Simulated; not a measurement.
# H₂S (singlet): correlated methods under varied settings at distance S1–H3 = 1.096 Å

Aim: run H₂S (singlet) at one geometry under a spread of methods and options, and see what each costs and gives.

Computed with an electronic-structure code, Gaussian basis. Level: the settings change from run to run.

14 further runs of the same task are left out: 9 that didn't finish, 5 set aside as unsound or not needed. Runs told in other sessions of the task aren't counted.

**1. The system**

The geometry derives from a PBE0/def2-TZVP stationary point (not a proven minimum). One bond is set to the value named and the two fragments are kept rigid.

3 atoms, charge 0, spin multiplicity 1.

Atoms are counted from 1 here; the program's logs count them from 0.

Bond lengths: S1–H2 1.341 Å, S1–H3 1.096 Å. Angles: H2–S1–H3 92.3°.

As a file:

```
S     0.0000   -0.0499    0.0052
H     0.0000    0.8792   -0.9620
H     0.0000    0.7093    0.7956
```

**2. CCSDTQ on RHF/6-31G**

Input file in.yaml:

```yaml
crystal:
  periodic: [false, false, false]
  atoms:
    - {symbol: S, position_ang: [0.000000, -0.049935, 0.005229]}
    - {symbol: H, position_ang: [0.000000, 0.879216, -0.961973]}
    - {symbol: H, position_ang: [0.000000, 0.709347, 0.795613]}
basis:
  gaussian: {orbitals: 6-31G}
magnetization: {spin_polarized: false}
correlation: {method: ccsdtq, electrons: outside_noble_gas, diis_vectors: 12}
accuracy: high
```

The run is started by

```console
> dft run in.yaml --threads 1 --pin off --events-out ev --progress --plain --max-ram 2393MiB
```

Standard output, shortened:

```text
Functional definition: HF
  name "HF"
  cite "Fock, Z. Phys. 61, 126 (1930) doi:10.1007/BF01340294"
  parent pbe
[...]
343 factors; integrals over basis functions are off by at most 3.0e-9 eV
[...]
mean field -10845.76307479 eV, -398.5744414762 hartree, gradient 1.9e-8 eV, S^2 0.000000; 0 other end points of the search recorded, 0 dependent functions left out
5 core orbitals not correlated: weight in the atoms' cores, before any rotation towards them, 1.000 or more for the frozen orbitals, at most 0.000 for the correlated occupied ones
reference -10845.76307479 eV, -398.5744414762 hartree; 4, 4 occupied and 8, 8 virtual orbitals, 343 factors
second order -1.46176324 eV of doubles, -0.00000000 eV of singles
cycle   1  -1.73411431 eV  change   -2.7e-1 eV  update   3.9e-2
[...]
cycle  16  -1.86189841 eV  change  -6.3e-11 eV  update  4.5e-10
Total energy: -10847.62497320 eV, -398.6428649809 hartree
```

Run time: 1.8 s. Hardware: 1 thread of Arm Neoverse V1, shared host.

From the report: correlation -1.8619 eV; T1 0.005; largest double amplitude 0.06.

**3. MRCISD+Q(10,6)/6-31G**

Changes to in.yaml since step 2:

```diff
@@ -8,4 +8,3 @@
   gaussian: {orbitals: 6-31G}
-magnetization: {spin_polarized: false}
-correlation: {method: ccsdtq, electrons: outside_noble_gas, diis_vectors: 12}
-accuracy: high
+correlation: {method: fic_mrcisd_q, electrons: all, active_space: {window: {electrons: 10, orbitals: 6}}}
+scf: {lower_state_search: off}
```

Same command.

Standard output, shortened:

```text
Functional definition: HF
  name "HF"
  cite "Fock, Z. Phys. 61, 126 (1930) doi:10.1007/BF01340294"
  parent pbe
[...]
204 factors; integrals over basis functions are off by at most 2.9e-4 eV
[...]
mean field -10845.76299875 eV, -398.5744386818 hartree, gradient 2.3e-6 eV, S^2 0.000000; 0 other end points of the search recorded, 0 dependent functions left out
reference -10845.76299875 eV, -398.5744386818 hartree; 9, 9 occupied and 8, 8 virtual orbitals, 204 factors
state -10846.29310997 eV, -398.5939199100 hartree
contracted CI cycle   1: correlation 0.00000000 eV, 0.0000000000 hartree, residual 1.01e1 eV
contracted CI cycle   2: correlation -1.29404023 eV, -0.0475551014 hartree, residual 2.74e0 eV
contracted CI cycle   3: correlation -1.35976711 eV, -0.0499705194 hartree, residual 6.09e-1 eV
contracted CI cycle   4: correlation -1.36361889 eV, -0.0501120699 hartree, residual 1.63e-1 eV
contracted CI cycle   5: correlation -1.36384036 eV, -0.0501202090 hartree, residual 3.45e-2 eV
contracted CI cycle   6: correlation -1.36385240 eV, -0.0501206513 hartree, residual 8.97e-3 eV
contracted CI cycle   7: correlation -1.36385316 eV, -0.0501206793 hartree, residual 2.28e-3 eV
contracted CI cycle   8: correlation -1.36385320 eV, -0.0501206808 hartree, residual 6.02e-4 eV
state -10846.29310997 eV, -398.5939199100 hartree; corrected -10847.69205824 eV, -398.6453303104 hartree
WARN: 2 active orbitals are nearly empty or full. The corrections depend on them more than the energy does, and are more stable in an active space without them
Total energy: -10847.69205824 eV, -398.6453303104 hartree
Checks for a lower state left out: stability, starts, cluster_reference, orbital_swaps, neighbouring_geometries, increment
```

It took 0.66 s on 1 thread of Arm Neoverse V1, shared host.

From the report: 26 determinants; active occupations 2.00, 2.00, 2.00, 2.00, 1.97, 0.03. The report marks this result as in doubt.

**4. MRCISD+Q(2,8)/6-31G**

Input file in.yaml:

```yaml
crystal:
  periodic: [false, false, false]
  atoms:
    - {symbol: S, position_ang: [0.000000, -0.049935, 0.005229]}
    - {symbol: H, position_ang: [0.000000, 0.879216, -0.961973]}
    - {symbol: H, position_ang: [0.000000, 0.709347, 0.795613]}
basis:
  gaussian: {orbitals: 6-31G, fitting: {mean_field: def2-universal-jkfit}}
correlation: {method: fic_mrcisd_q, electrons: valence, active_space: {window: {electrons: 2, orbitals: 8}}}
accuracy: high
```

Same command.

Standard output:

```text
Functional definition: HF
  name "HF"
  cite "Fock, Z. Phys. 61, 126 (1930) doi:10.1007/BF01340294"
  parent pbe
[...]
164 factors; integrals over basis functions are off by at most 7.1e-2 eV
[...]
mean field -10845.76284431 eV, -398.5744330062 hartree, gradient 5.9e-9 eV, S^2 0.000000; 0 other end points of the search recorded, 0 dependent functions left out
reference -10845.76284431 eV, -398.5744330062 hartree; 9, 9 occupied and 8, 8 virtual orbitals, 164 factors
state -10846.31958372 eV, -398.5948928023 hartree
contracted CI cycle   1: correlation 0.00000000 eV, 0.0000000000 hartree, residual 8.35e0 eV
contracted CI cycle   2: correlation -1.18494654 eV, -0.0435459820 hartree, residual 1.87e0 eV
contracted CI cycle   3: correlation -1.26060568 eV, -0.0463264042 hartree, residual 5.52e-1 eV
contracted CI cycle   4: correlation -1.26620487 eV, -0.0465321708 hartree, residual 2.03e-1 eV
contracted CI cycle   5: correlation -1.26698532 eV, -0.0465608519 hartree, residual 7.28e-2 eV
contracted CI cycle   6: correlation -1.26707345 eV, -0.0465640905 hartree, residual 2.38e-2 eV
contracted CI cycle   7: correlation -1.26708394 eV, -0.0465644760 hartree, residual 8.06e-3 eV
contracted CI cycle   8: correlation -1.26708505 eV, -0.0465645166 hartree, residual 2.30e-3 eV
contracted CI cycle   9: correlation -1.26708515 eV, -0.0465645203 hartree, residual 6.84e-4 eV
contracted CI cycle  10: correlation -1.26708516 eV, -0.0465645206 hartree, residual 2.05e-4 eV
contracted CI cycle  11: correlation -1.26708516 eV, -0.0465645207 hartree, residual 6.20e-5 eV
contracted CI cycle  12: correlation -1.26708516 eV, -0.0465645207 hartree, residual 2.00e-5 eV
contracted CI cycle  13: correlation -1.26708516 eV, -0.0465645207 hartree, residual 6.45e-6 eV
state -10846.31958372 eV, -398.5948928023 hartree; corrected -10847.61900205 eV, -398.6426455451 hartree
WARN: 4 active orbitals are nearly empty or full. The corrections depend on them more than the energy does, and are more stable in an active space without them
Total energy: -10847.61900205 eV, -398.6426455451 hartree
```

Run time: 1.3 s. Hardware: 1 thread of Arm Neoverse V1, shared host.

From the report: 50 determinants; active occupations 1.97, 0.03, 0.00, 0.00, 0.00, 0.00, 0.00, 0.00. The report marks this result as in doubt.

**5. CCSDT(Q)/B on UHF/6-31G**

Input file in.yaml:

```yaml
crystal:
  periodic: [false, false, false]
  atoms:
    - {symbol: S, position_ang: [0.000000, -0.049935, 0.005229]}
    - {symbol: H, position_ang: [0.000000, 0.879216, -0.961973]}
    - {symbol: H, position_ang: [0.000000, 0.709347, 0.795613]}
basis:
  gaussian: {orbitals: 6-31G}
magnetization: {spin_polarized: true, initial_magnetization: 0}
hamiltonian: {pseudopotentials: {relativity: none}}
correlation: {method: ccsdt_q_b, electrons: outside_noble_gas}
output: {forces: true}
```

The command is unchanged.

Standard output, shortened:

```text
Functional definition: HF
  name "HF"
  cite "Fock, Z. Phys. 61, 126 (1930) doi:10.1007/BF01340294"
  parent pbe
[...]
334 factors; integrals over basis functions are off by at most 5.8e-8 eV
[...]
mean field -10845.76307478 eV, -398.5744414759 hartree, gradient 1.1e-6 eV, S^2 0.000000; 0 other end points of the search recorded, 0 dependent functions left out
5 core orbitals not correlated: weight in the atoms' cores, before any rotation towards them, 1.000 or more for the frozen orbitals, at most 0.000 for the correlated occupied ones
reference -10845.76307478 eV, -398.5744414759 hartree; 4, 4 occupied and 8, 8 virtual orbitals, 334 factors
second order -1.46176323 eV of doubles, -0.00000000 eV of singles
cycle   1  -1.73411435 eV  change   -2.7e-1 eV  update   3.9e-2
[...]
cycle   9  -1.86100726 eV  change    8.2e-7 eV  update   5.6e-7
perturbative correction -0.00076289 eV, -0.0000280355 hartree
[...]
Total energy: -10847.62484493 eV, -398.6428602669 hartree
Atom 0 at     0.000000    -0.049935     0.005229 Å, force    -0.000000   -10.259189    -9.784164 eV/Å
Atom 1 at     0.000000     0.879216    -0.961973 Å, force    -0.000000     0.483410    -1.000041 eV/Å
Atom 2 at     0.000000     0.709347     0.795613 Å, force     0.000000     9.775779    10.784205 eV/Å
Dipole moment:    -0.000000     0.401176     0.035100 e Å
```

Wall time 6.5 s (1 thread of Arm Neoverse V1, shared host).

From the report: ⟨S²⟩ of the determinant 0.000 (pure singlet: 0.00); correlation -1.8618 eV; T1 0.005; largest double amplitude 0.06.

**6. CCSDT(Q) on RHF/def2-TZVP**

Input file in.yaml:

```yaml
crystal:
  periodic: [false, false, false]
  atoms:
    - {symbol: S, position_ang: [0.000000, -0.049935, 0.005229]}
    - {symbol: H, position_ang: [0.000000, 0.879216, -0.961973]}
    - {symbol: H, position_ang: [0.000000, 0.709347, 0.795613]}
basis:
  gaussian: {orbitals: def2-TZVP}
magnetization: {spin_polarized: false}
correlation: {method: ccsdt_q, electrons: outside_noble_gas}
output: {forces: true}
```

Launched as before.

Standard output, shortened:

```text
Functional definition: HF
  name "HF"
  cite "Fock, Z. Phys. 61, 126 (1930) doi:10.1007/BF01340294"
  parent pbe
[...]
627 factors; integrals over basis functions are off by at most 2.0e-7 eV
[...]
mean field -10848.15466977 eV, -398.6623309706 hartree, gradient 8.2e-6 eV, S^2 0.000000; 0 other end points of the search recorded, 0 dependent functions left out
5 core orbitals not correlated: weight in the atoms' cores, before any rotation towards them, 1.000 or more for the frozen orbitals, at most 0.000 for the correlated occupied ones
reference -10848.15466977 eV, -398.6623309706 hartree; 4, 4 occupied and 40, 40 virtual orbitals, 627 factors
second order -4.89185752 eV of doubles, -0.00000000 eV of singles
cycle   1  -5.40734334 eV  change   -5.2e-1 eV  update   5.8e-2
[...]
cycle  12  -5.78541248 eV  change   -7.4e-7 eV  update   1.6e-7
perturbative correction -0.00763332 eV, -0.0002805193 hartree
[...]
Total energy: -10853.94771556 eV, -398.8752214770 hartree
Atom 0 at     0.000000    -0.049935     0.005229 Å, force     0.000000    -8.787142    -9.362073 eV/Å
Atom 1 at     0.000000     0.879216    -0.961973 Å, force     0.000000    -0.085290    -0.078486 eV/Å
Atom 2 at     0.000000     0.709347     0.795613 Å, force    -0.000000     8.872432     9.440559 eV/Å
Dipole moment:    -0.000000     0.236615     0.000814 e Å
```

Wall time 63 s (1 thread of Arm Neoverse V1, shared host); peak memory 0.87 GiB.

From the report: correlation -5.7930 eV; T1 0.009; largest double amplitude 0.05.

**7. The runs in one table**


```csv
level,correlated,functions,energy (eV),from FCI (meV),time
CCSDTQ on RHF/6-31G,outside noble gas,17,-10847.6250,0.0,1.8 s
"MRCISD+Q(10,6)/6-31G †",all,17,-10847.6921,,0.66 s
"MRCISD+Q(2,8)/6-31G †",valence,17,-10847.6190,,1.3 s
CCSDT(Q)/B on UHF/6-31G,outside noble gas,17,-10847.6248,,6.5 s
CCSDT(Q) on RHF/def2-TZVP,outside noble gas,49,-10853.9477,,63 s
```

**8. Summary of results**

```
quantity                            value
    runs                                5
quickest   MRCISD+Q(10,6)/6-31G †, 0.66 s
 slowest  CCSDT(Q) on RHF/def2-TZVP, 63 s
```

Total energies in different bases, with other cores or another treatment of relativity can't be set against each other. CCSDT(Q) on RHF/def2-TZVP took 95 times as long as MRCISD+Q(10,6)/6-31G †; the jobs differ in more than the method.
